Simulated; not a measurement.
# BH₂− (triplet): the correlation ladder at distance B1–H2 = 1.497 Å, 6-31++G**, part 2 of 2

Gaussian basis; 6-31++G**, core rule «outside noble gas», up to 1 orbitals frozen. The steps go on from the part before.

### Step 13. CASSCF and NEVPT2, 6 electrons in 6 orbitals

in.yaml reads:

```yaml
crystal:
  periodic: [false, false, false]
  atoms:
    - {symbol: B, position_ang: [0.000000, -0.091643, 0.020413]}
    - {symbol: H, position_ang: [0.000000, 0.553507, -1.330435]}
    - {symbol: H, position_ang: [0.000000, 0.429441, 1.111486]}
basis:
  gaussian: {orbitals: "6-31++G**"}
total_charge: -1
magnetization: {spin_polarized: false, initial_magnetization: 2}
correlation: {method: sc_nevpt2, electrons: outside_noble_gas, active_space: {window: {electrons: 6, orbitals: 6}, shells: [{species: B, l: s, shell: 2}, {species: B, l: p, shell: 2}, {species: H, l: s, shell: 1}]}}
```

The run is started by

```
$ dft run in.yaml --threads 1 --pin off --events-out ev --progress --plain --max-ram 2393MiB
```

Log:

```text
Functional definition: HF
  name "HF"
  cite "Fock, Z. Phys. 61, 126 (1930) doi:10.1007/BF01340294"
  parent pbe
  exchange = exact_x
  correlation = 0
495 factors; integrals over basis functions are off by at most 2.0e-7 eV
mean field evaluation 1: about -696.8987 eV, gradient 1.5e1 eV
mean field evaluation 2: about -696.9082 eV, gradient 1.5e1 eV
mean field evaluation 4: about -699.5795 eV, gradient 2.3e0 eV
mean field evaluation 8: about -699.6794 eV, gradient 2.2e-1 eV
mean field -699.68032052 eV, -25.7127775189 hartree, gradient 1.1e-6 eV, S^2 2.000000; 0 other end points of the search recorded, 0 dependent functions left out
reference -699.68032052 eV, -25.7127775189 hartree; 5, 3 occupied and 26, 28 virtual orbitals, 495 factors
state -700.62762880 eV, -25.7475904561 hartree
state -700.62762880 eV, -25.7475904561 hartree; corrected -701.99169373 eV, -25.7977189177 hartree
Total energy: -701.99169373 eV, -25.7977189177 hartree
Checks for a lower state left out: starts, orbital_swaps
```

It took 0.27 s on 1 thread of Arm Neoverse V2, shared host.

From the report: 200 determinants; active occupations 1.98, 1.96, 1.00, 1.00, 0.04, 0.02.

### Step 14. Full CI

in.yaml reads:

```yaml
crystal:
  periodic: [false, false, false]
  atoms:
    - {symbol: B, position_ang: [0.000000, -0.091643, 0.020413]}
    - {symbol: H, position_ang: [0.000000, 0.553507, -1.330435]}
    - {symbol: H, position_ang: [0.000000, 0.429441, 1.111486]}
basis:
  gaussian: {orbitals: "6-31++G**"}
total_charge: -1
magnetization: {spin_polarized: false, initial_magnetization: 2}
correlation: {method: fci, electrons: outside_noble_gas}
```

The command is unchanged.

Log:

```text
Functional definition: HF
  name "HF"
  cite "Fock, Z. Phys. 61, 126 (1930) doi:10.1007/BF01340294"
  parent pbe
  exchange = exact_x
  correlation = 0
495 factors; integrals over basis functions are off by at most 2.0e-7 eV
mean field evaluation 1: about -696.8987 eV, gradient 1.5e1 eV
mean field evaluation 2: about -696.9082 eV, gradient 1.5e1 eV
mean field evaluation 4: about -699.5795 eV, gradient 2.3e0 eV
mean field evaluation 8: about -699.6794 eV, gradient 2.2e-1 eV
mean field -699.68032052 eV, -25.7127775189 hartree, gradient 1.1e-6 eV, S^2 2.000000; 0 other end points of the search recorded, 0 dependent functions left out
mean field evaluation 16: about -697.9598 eV, gradient 1.0e1 eV
mean field evaluation 32: about -693.1495 eV, gradient 5.9e0 eV
1 core orbitals not correlated: weight in the atoms' cores, before any rotation towards them, 1.000 or more for the frozen orbitals, at most 0.000 for the correlated occupied ones
reference -699.68032052 eV, -25.7127775189 hartree; 4, 2 occupied and 26, 28 virtual orbitals, 495 factors
state -702.52657149 eV, -25.8173753128 hartree
Total energy: -702.52657149 eV, -25.8173753128 hartree
```

Wall time 69 s (1 thread of Arm Neoverse V2, shared host); peak memory 0.87 GiB.

From the report: 8,141,448 determinants, symmetry A''.

### Step 15. Natural occupations

Natural occupations of the FCI state about the gap (report; correlated orbitals 1 to 10): 1.957, 1.940, 0.984, 0.981, 0.041, 0.021, 0.020, 0.016, 0.010, 0.010. The count of effectively unpaired electrons, Σ n²(2 − n)², is 2.03; a single determinant of this spin has 2.

### Step 16. Misses and costs

The yardstick is full CI for this spin, exact in this basis with these frozen cores. Rows without a time come out of other runs: HF, MP2 and CCSD of CCSD(T), CCSDT of CCSDT(Q), CASSCF and MRCISD of the multireference runs.

Differences are taken before rounding.

| method | energy from the lowest ROHF (meV) | from FCI (meV) | time |
| --- | --- | --- | --- |
| ROHF | 0.0 | +2846.3 |  |
| UHF | -63.9 | +2782.4 |  |
| RMP2 | -2236.2 | +610.1 |  |
| UMP2 | -2242.3 | +604.0 |  |
| CISD | -2678.0 | +168.2 | 0.48 s |
| RCCSD | -2753.7 | +92.6 |  |
| UCCSD | -2754.1 | +92.2 |  |
| RCCSD(T) | -2826.6 | +19.6 | 0.51 s |
| UCCSD(T) | -2826.7 | +19.5 | 0.57 s |
| BCCD(T) | -2826.2 | +20.1 | 0.63 s |
| RCCSDT | -2844.3 | +2.0 |  |
| UCCSDT | -2844.7 | +1.6 |  |
| RCCSDT(Q) | -2845.9 | +0.3 | 4.5 s |
| UCCSDT(Q) | -2846.5 | -0.2 | 4.1 s |
| CASSCF pair | -522.2 | +2324.1 |  |
| NEVPT2 pair | -2282.9 | +563.3 | 0.18 s |
| MRCISD pair | -2720.0 | +126.3 |  |
| MRCISD+Q pair | -2831.4 | +14.9 | 0.39 s |
| CASSCF valence | -947.3 | +1898.9 |  |
| NEVPT2 valence | -2311.4 | +534.9 | 0.27 s |
| MRCISD valence | -2750.9 | +95.4 |  |
| MRCISD+Q valence | -2827.9 | +18.4 | 0.57 s |
| MRCISD+Q(relaxed) valence | -2846.9 | -0.7 | 0.66 s |
| FCI | -2846.3 | 0 | 69 s |

Among the levels timed on like hardware and quicker than the yardstick, those that no quicker one beats, quickest first: NEVPT2 pair (0.18 s, +563.3 meV); NEVPT2 valence (0.27 s, +534.9 meV); MRCISD+Q pair (0.39 s, +14.9 meV); MRCISD+Q(relaxed) valence (0.66 s, -0.7 meV); UCCSDT(Q) (4.1 s, -0.2 meV). Runs this short are mostly start-up, so their order is noise.

### Step 17. What came out

What follows sums up all 2 parts.

| quantity | value |
| --- | --- |
| FCI from the ROHF energy | -2.8463 eV |
| RMP2 from FCI | +610.1 meV |
| UMP2 from FCI | +604.0 meV |
| RCCSD from FCI | +92.6 meV |
| RCCSD(T) from FCI | +19.6 meV |
| UCCSD(T) from FCI | +19.5 meV |
| RCCSDT(Q) from FCI | +0.3 meV |
| UCCSDT(Q) from FCI | -0.2 meV |
| NEVPT2 pair from FCI | +563.3 meV |
| MRCISD+Q pair from FCI | +14.9 meV |
| NEVPT2 valence from FCI | +534.9 meV |
| levels within 1 kcal/mol (43 meV) | RCCSD(T), UCCSD(T), BCCD(T), RCCSDT, UCCSDT, RCCSDT(Q), UCCSDT(Q), MRCISD+Q pair, MRCISD+Q valence, MRCISD+Q(relaxed) valence |
| T1 diagnostic | 0.025 |
| effectively unpaired electrons | 2.03 |

**Reading.** RCCSD(T) misses by +19.6 meV, 0.7 % of the correlation energy. One determinant dominates. Of the multireference levels listed MRCISD+Q(relaxed) valence comes nearest in total energy (-0.7 meV), which doesn't show that its space is the better one. These misses are within one basis, not against nature; the frozen cores of restricted and unrestricted runs differ, which can shift their rows.

Levels on UHF freeze UHF's core orbitals, full CI those of ROHF, so the U rows can settle a little off it for that reason alone.

With open shells the CI space here admits some triples and quadruples, so it is larger than plain CISD.
